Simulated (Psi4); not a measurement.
# H2O (water) at MP2/cc-pVTZ (density fitting, density fitting for correlation, sweep point 5)

Aim: the vertical electron affinity of H2O (water) at MP2/cc-pVTZ (density fitting, density fitting for correlation, sweep point 5), from 2 runs. The job is set up through a Python script.

The results are computed with Psi4 1.11.

4 further runs of the same task are left out: 4 set aside as unsound or not needed.

**Experimental background.**

The water molecule has been measured as vapour, isolated in solid neon, and enclosed singly in $\mathrm{C_{60}}$, where the cage alters its properties.

Infrared absorption of solid $\mathrm{H_2O@C_{60}}$ at 5 K puts the bending fundamental $\nu_2$ at $1569.2\ \mathrm{cm^{-1}}$ for ortho and $1571.0\ \mathrm{cm^{-1}}$ for para water, and the symmetric stretch $\nu_1$ at $3573.2$ and $3573.7\ \mathrm{cm^{-1}}$ respectively [2]. The antisymmetric stretch $\nu_3$, an average of two rovibrational lines, is $3659.6\ \mathrm{cm^{-1}}$ [2]. Combination bands lie at $5205.2$ ($\nu_2+\nu_3$), $6716.6$ ($2\nu_2+\nu_3$, 10 K) and $7065.8\ \mathrm{cm^{-1}}$ ($\nu_1+\nu_3$) [2]. The overtones $2\nu_2$, $3105.5\ \mathrm{cm^{-1}}$ at 10 K, and $2\nu_1$, $7027.0\ \mathrm{cm^{-1}}$, are estimates from para lines less their rotational energy [2]. Relative to free water, the cage lowers the bend and its overtone by 1.6% and the other frequencies by about 2.4% [2]. In solid neon at 6.5 K, a water band in the bending region appears at $1595.9\ \mathrm{cm^{-1}}$ [3]. Anharmonicity places the fundamentals of free water below its harmonic wavenumbers, by roughly $180\ \mathrm{cm^{-1}}$ for the stretches and $50\ \mathrm{cm^{-1}}$ for the bend, and the cage shift is additional.

The caged molecule also absorbs at $110\ \mathrm{cm^{-1}}$ through quantised motion of its centre of mass [2]. Fitted ground-state rotational constants, which absorb translation–rotation coupling, are $A=24.15\pm0.17$, $B=15.3\pm0.8$ and $C=8.48\pm0.07\ \mathrm{cm^{-1}}$ [2]. The dipole moment is $0.50\pm0.05$ D from infrared intensities, against $0.51\pm0.05$ D from earlier dielectric measurements [2]. Both are about a quarter of the free-molecule value, a reduction ascribed to the opposing dipole induced in the cage [2].

For $\mathrm{H_2{}^{17}O}$ vapour at 0.1–0.3 Pa, Lamb-dip spectroscopy gives $216698971.73\pm0.02$ MHz for the $1_{11}\leftarrow0_{00}$ line of the $(200)\leftarrow(000)$ overtone, with hyperfine structure removed [4]. This is a single rovibrational line, not the band origin. The $^{17}\mathrm{O}$ quadrupole coupling constants in the excited (200) state are $\chi_{aa}=-8.86\pm0.09$ and $\chi_{bb}=-1.86\pm0.14$ MHz, with $3\sigma$ uncertainties [4].

Electron impact gives an appearance energy of $12.6\pm0.5$ eV for $\mathrm{H_2O^+}$, measured on residual water from a copper carboxylate sample [5]. Emission from excited $\mathrm{H_2O^+}$ in high bending levels begins at $15.8\pm0.3$ eV, compared with an earlier $15.0\pm0.5$ eV [1]; these are not lowest ionisation energies.

Dissociation to $\mathrm{OH}(A\,^2\Sigma^+)$ has an emission threshold of $9.4\pm0.3$ eV, just above the thermochemical minimum, while an earlier measurement gave $9.0\pm0.3$ eV [1]. The two agree within their uncertainties. Balmer-$\alpha$ emission from the hydrogen fragment starts at $17.74\pm0.3$ eV, and emission from $\mathrm{OH^+}(A\,^3\Pi)$ at about $23.0\pm0.3$ eV [1]. The latter exceeds its thermochemical minimum by more than 1 eV, so it is better read as an onset of detectable emission than as a reaction energy.

Sources

[1] "Diagnostics of collisions between electrons and water molecules in near-ultraviolet and visible wavelengths" (2019, arXiv:1909.08878)
[2] "Infrared spectroscopy of endohedral water in C$_{60}$" (2021, arXiv:2102.06389)
[3] "Separate silicate and carbonaceous solids formed from mixed atomic and molecular species diffusing in neon ice" (2020, arXiv:2002.10728)
[4] "Hyperfine-Resolved Near-Infrared Spectra of H217O" (2021, doi:10.1021/acs.jpca.1c05681)
[5] "Electron interaction with copper(II) carboxylate compounds" (2018, doi:10.3762/bjnano.9.38)

This is context; the session makes no direct comparison.

### Step 1. The structure to begin with

The species is H2O (3 atoms), meant as a singlet with charge 0. As SMILES, `O`. Geometry: relaxed at PBE0-D4/def2-TZVP.

Bond lengths: O1–H2 0.960 Å, O1–H3 0.960 Å. Angles: H2–O1–H3 105.1°.

### Step 2. The energy at MP2/cc-pVTZ (density fitting, density fitting for correlation, sweep point 5)

run.py reads:

```python
import psi4

psi4.set_memory(1600000000)
psi4.set_num_threads(1)
psi4.core.set_output_file('h2o.out', False)

geom = psi4.geometry("""
0 1
O     -0.302700     0.200200    -0.140600
H      0.466500     0.548400     0.315300
H     -0.163800    -0.748600    -0.174700
units angstrom
symmetry c1
""")

psi4.set_options({
    'puream': True,
    'scf_type': 'df',
    'num_frozen_docc': 1,
    'd_convergence': 1e-06,
    'e_convergence': 1e-06,
})

E, wfn = psi4.energy("mp2/cc-pVTZ", return_wfn=True)
print(f'mp2/cc-pVTZ energy: {E:.10f} Eh')
```

On the command line:

```bash
$ python run.py
```

h2o.out:

```text
[...]
  Running in c1 symmetry.
[...]
  Nuclear repulsion =    9.171300754468179
[...]
  Multiplicity = 1
[...]
  Nalpha       = 5
  Nbeta        = 5
[...]
    Number of basis functions: 58
[...]
   @DF-RHF iter   1:   -75.97863915740500   -4.80568e-01   7.78267e-03 ADIIS/DIIS
[...]
   @DF-RHF iter   7:   -76.05700950285552   -6.15802e-08   6.04606e-07 DIIS
[...]
    Orbital Energies [Eh]
    ---------------------
    Doubly Occupied:
       1A    -20.554879     2A     -1.344067     3A     -0.709544
       4A     -0.576215     5A     -0.504104
[...]
  @DF-RHF Final Energy:   -76.05700950285552
   => Energetics <=
    Nuclear Repulsion Energy =              9.1713007544681791
    One-Electron Energy =                -123.0790119111443062
    Two-Electron Energy =                  37.8507016538206145
    Total Energy =                        -76.0570095028555215
[...]
 Multipole Moments:
 ------------------------------------------------------------------------------------
     Multipole            Electronic (a.u.)      Nuclear  (a.u.)        Total (a.u.)
 ------------------------------------------------------------------------------------
 L = 1.  Multiply by 2.5417464519 to convert [e a0] to [Debye]
 Dipole X            :         -0.1521099            0.8318109            0.6797011
 Dipole Y            :          0.0918657           -0.5024246           -0.4105589
 Dipole Z            :          0.0000000            0.0000000            0.0000000
 Magnitude           :                                                    0.7940731
[...]
```

The script printed:

```text
mp2/cc-pVTZ energy: -76.3185349500 Eh
```

Wall time 1.9 s (1 thread of Intel Xeon Platinum 8488C (Sapphire Rapids), shared host); peak memory 0.2 GiB.

### Step 3. The doublet anion, same level

job.py reads:

```python
import psi4

psi4.set_memory(1600000000)
psi4.set_num_threads(1)
psi4.core.set_output_file('run.log', False)

geom = psi4.geometry("""
-1 2
O     -0.302700     0.200200    -0.140600
H      0.466500     0.548400     0.315300
H     -0.163800    -0.748600    -0.174700
symmetry c1
""")

psi4.set_options({
    'basis': 'cc-pVTZ',
    'reference': 'uhf',
    'puream': True,
    'scf_type': 'df',
    'num_frozen_docc': 1,
    'd_convergence': 1e-06,
    'e_convergence': 1e-06,
    'maxiter': 150,
})

energy_value, wavefunction = psi4.energy("mp2", return_wfn=True)
print('E =', round(energy_value, 9))
for k, v in sorted(psi4.core.scalar_variables().items()):
    print(f'{k:45s} {v:18.10f}')
```

On the command line:

```bash
$ python job.py
```

run.log:

```text
[...]
  Running in c1 symmetry.
[...]
  Nuclear repulsion =    9.171300754468179
[...]
  Multiplicity = 2
[...]
  Nalpha       = 6
  Nbeta        = 5
[...]
    Number of basis functions: 58
[...]
   @DF-UHF iter   1:   -75.80124062417066   -3.03170e-01   9.33398e-03 DIIS/ADIIS
[...]
   @DF-UHF iter   9:   -75.92019772308387   -6.65938e-09   4.22560e-07 DIIS
[...]
   @S^2 Observed:                7.530128378E-01
[...]
    Orbital Energies [Eh]
    ---------------------
    Alpha Occupied:
       1A    -20.261146     2A     -1.072274     3A     -0.417530
       4A     -0.304022     5A     -0.222075     6A      0.130839
    Alpha Virtual:
       7A      0.388281     8A      0.801542     9A      0.852876
      10A      0.894323    11A      1.032926    12A      1.046568
      13A      1.066320    14A      1.130794    15A      1.223765
      16A      1.384076    17A      1.464850    18A      1.804432
      19A      1.831912    20A      2.309051    21A      2.325999
      22A      2.344238    23A      2.448650    24A      2.504169
      25A      2.882208    26A      3.246820    27A      3.655796
[...]
  @DF-UHF Final Energy:   -75.92019772308387
   => Energetics <=
    Nuclear Repulsion Energy =              9.1713007544681791
    One-Electron Energy =                -125.8218000865557116
    Two-Electron Energy =                  40.7303016090036607
    Total Energy =                        -75.9201977230838736
  UHF NO Occupations:
  HONO-2 :    4  A 1.9996839
  HONO-1 :    5  A 1.9988835
[...]
 Multipole Moments:
 ------------------------------------------------------------------------------------
     Multipole            Electronic (a.u.)      Nuclear  (a.u.)        Total (a.u.)
 ------------------------------------------------------------------------------------
 L = 1.  Multiply by 2.5417464519 to convert [e a0] to [Debye]
 Dipole X            :         -1.1592459            0.8318109           -0.3274349
 Dipole Y            :          0.6999133           -0.5024246            0.1974887
 Dipole Z            :         -0.0000000            0.0000000           -0.0000000
 Magnitude           :                                                    0.3823812
[...]
```

Standard output:

```text
E = -76.197338774
CURRENT CORRELATION ENERGY                         -0.2771410510
CURRENT ENERGY                                    -76.1973387741
CURRENT REFERENCE ENERGY                          -75.9201977231
CUSTOM SCS-MP2 CORRELATION ENERGY                  -0.2707152329
CUSTOM SCS-MP2 TOTAL ENERGY                       -76.1909129560
DD SOLVATION ENERGY                                 0.0000000000
HF KINETIC ENERGY                                  76.3321351952
HF POTENTIAL ENERGY                              -152.2523329182
HF TOTAL ENERGY                                   -75.9201977231
HF VIRIAL RATIO                                     1.9946033545
MP2 CORRELATION ENERGY                             -0.2771410510
MP2 DOUBLES ENERGY                                 -0.2771410510
MP2 OPPOSITE-SPIN CORRELATION ENERGY               -0.2057710183
MP2 SAME-SPIN CORRELATION ENERGY                   -0.0713700326
MP2 SINGLES ENERGY                                 -0.0000000000
MP2 TOTAL ENERGY                                  -76.1973387741
NUCLEAR REPULSION ENERGY                            9.1713007545
ONE-ELECTRON ENERGY                              -125.8218000866
PCM POLARIZATION ENERGY                             0.0000000000
PE ENERGY                                           0.0000000000
SCF ITERATION ENERGY                              -75.9201977231
SCF ITERATIONS                                      9.0000000000
SCF TOTAL ENERGY                                  -75.9201977231
SCS-MP2 CORRELATION ENERGY                         -0.2707152329
SCS-MP2 TOTAL ENERGY                              -76.1909129560
TWO-ELECTRON ENERGY                                40.7303016090
```

It took 1.8 s on 1 thread of Intel Xeon Platinum 8488C (Sapphire Rapids), shared host; peak memory 0.2 GiB.

### Step 4. Summary of results

Level: MP2/cc-pVTZ (density fitting, density fitting for correlation, sweep point 5), 1 core orbital frozen.

| quantity | value |
| --- | --- |
| singlet H2O: total energy | -76.31853 Eh |
| singlet H2O: HOMO energy (Hartree–Fock orbitals) | -13.72 eV |
| singlet H2O: LUMO energy (Hartree–Fock orbitals) | 3.87 eV |
| singlet H2O: HOMO–LUMO gap (Hartree–Fock orbitals) | 17.59 eV |
| singlet H2O: correlation energy (1 core orbital frozen) | -261.5 mEh |
| doublet anion: total energy | -76.19734 Eh |
| doublet anion: HOMO energy (Hartree–Fock orbitals) (highest over α and β) | 3.56 eV |
| doublet anion: LUMO energy (Hartree–Fock orbitals) (lowest over α and β) | 10.57 eV |
| doublet anion: correlation energy (1 core orbital frozen) | -277.1 mEh |
| doublet anion: ⟨S²⟩ of the reference determinant | 0.753 |
| vertical electron affinity (to the doublet anion) | -3.298 eV |

**Reading.** The anion lies 3.30 eV (318 kJ/mol) above the neutral: the electron isn't bound at this level, and such a value depends on the basis. Without diffuse functions anions come out too high. The HOMO (doublet anion) lies at positive energy, 3.56 eV: the electron is unbound at this level or held by a compact basis; values depend on the basis.
